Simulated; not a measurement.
ZrS2 (CdI2 type, P-3m1) is relaxed with r²SCAN in a plane-wave PAW code. What lattice parameters of the conventional cell result?

a = 3.691 Å, c = 6.099 Å.

Give the free coordinates with the occupied sites.

In one choice of origin and axes:

```json
[
 {"atom": "Zr", "site": "1a", "symmetry": "-3m.", "x": "0.0000", "y": "0.0000", "z": "0.0000"},
 {"atom": "S", "site": "2d", "symmetry": "3m.", "x": "0.3333", "y": "0.6667", "z": "0.2355"}
]
```

Is it a metal or does it have a gap at this level?

A gap of 1.37 eV, indirect.

Measured, for comparison: gap (eV) 1.70 [fundamental, indirect; temperature not stated; as given in Miłosz Rybak, Tomasz Woźniak, Magdalena Birowska et al., Nanomaterials (2022), arXiv:2210.12074] against 1.37 (no spin–orbit coupling); a (Å) 3.662 [temperature not stated; as given in Torbjörn Björkman, The Journal of Chemical Physics (2014), arXiv:1406.2436] against 3.691; c (Å) 5.805 [temperature not stated; as given in Torbjörn Björkman, The Journal of Chemical Physics (2014), arXiv:1406.2436] against 6.099. The calculation is for a static lattice.

Symmetry was held in the r²SCAN relaxation. The run is not spin-polarised. A crystal of weakly bound layers computed without a dispersion correction: the cell and the soft elastic constants depend strongly on that. Spin–orbit coupling is left out wherever it is not named.

Potentials: the later of the program's two PAW sets.
